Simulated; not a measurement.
C2H4FN, singlet: a pair in one relaxed arrangement.

Input (in.yaml):

```yaml
crystal:
  periodic: [false, false, false]
  atoms:
    - {symbol: F, position_ang: [-2.071162, -0.949893, -2.937886]}
    - {symbol: H, position_ang: [-1.548665, -0.710158, -2.195549]}
    - {symbol: C, position_ang: [0.875226, 0.401320, 1.240657]}
    - {symbol: C, position_ang: [0.068642, 0.031590, 0.098452]}
    - {symbol: N, position_ang: [-0.570219, -0.261284, -0.806379]}
    - {symbol: H, position_ang: [0.444125, 1.274550, 1.732170]}
    - {symbol: H, position_ang: [0.912659, -0.425293, 1.951483]}
    - {symbol: H, position_ang: [1.889494, 0.639168, 0.917154]}
basis:
  gaussian: {orbitals: "def2-TZVPPD.json"}
correlation: {method: ccsd_t}
```

The basis file named in the input lies beside it (Basis Set Exchange, JSON).

Launched with

```bash
dft run in.yaml --threads 4 --pin off --events-out ev --progress --plain --max-ram 9574MiB
```

What the program printed:

```
Functional definition: HF
  name "HF"
  cite "Fock, Z. Phys. 61, 126 (1930) doi:10.1007/BF01340294"
  parent pbe
  exchange = exact_x
  correlation = 0
1315 factors; integrals over basis functions are off by at most 8.5e-4 eV
mean field evaluation 1: about -6311.3928 eV, gradient 3.8e1 eV
mean field evaluation 2: about -6311.3951 eV, gradient 3.8e1 eV
mean field evaluation 4: about -6314.4971 eV, gradient 4.5e0 eV
mean field evaluation 8: about -6314.5682 eV, gradient 4.3e-1 eV
mean field evaluation 16: about -6314.4948 eV, gradient 4.5e0 eV
mean field -6314.56899633 eV, -232.0561304467 hartree, gradient 2.3e-6 eV, S^2 0.000000; 0 other end points of the search recorded, 0 dependent functions left out
4 core orbitals not correlated: weight in the atoms' cores, before any rotation towards them, 1.000 or more for the frozen orbitals, at most 0.000 for the correlated occupied ones
reference -6314.56899633 eV, -232.0561304467 hartree; 12, 12 occupied and 203, 203 virtual orbitals, 1315 factors
second order -21.53113651 eV of doubles, -0.00000000 eV of singles
cycle   1  -21.30616367 eV  change    2.2e-1 eV  update   1.0e-1
cycle   2  -21.84304325 eV  change   -5.4e-1 eV  update   3.1e-2
cycle   3  -21.96556015 eV  change   -1.2e-1 eV  update   1.4e-2
cycle   4  -21.95720416 eV  change    8.4e-3 eV  update   3.4e-3
cycle   5  -21.95876665 eV  change   -1.6e-3 eV  update   1.5e-3
cycle   6  -21.95978174 eV  change   -1.0e-3 eV  update   3.8e-4
cycle   7  -21.95980163 eV  change   -2.0e-5 eV  update   1.4e-4
cycle   8  -21.95981217 eV  change   -1.1e-5 eV  update   3.8e-5
cycle   9  -21.95983240 eV  change   -2.0e-5 eV  update   1.4e-5
perturbative correction -0.87682897 eV, -0.0322228704 hartree
Total energy: -6337.40565770 eV, -232.8953622727 hartree
```

The lines “mean field evaluation” count trial sets of orbitals through the whole run, from several starts and some on an approximate energy, so they need not fall steadily or lie above the final value.

Time: 63 s of wall clock on 4 CPU threads of an Arm Neoverse V1; the host was shared. Peak host memory: 3.6 GiB.
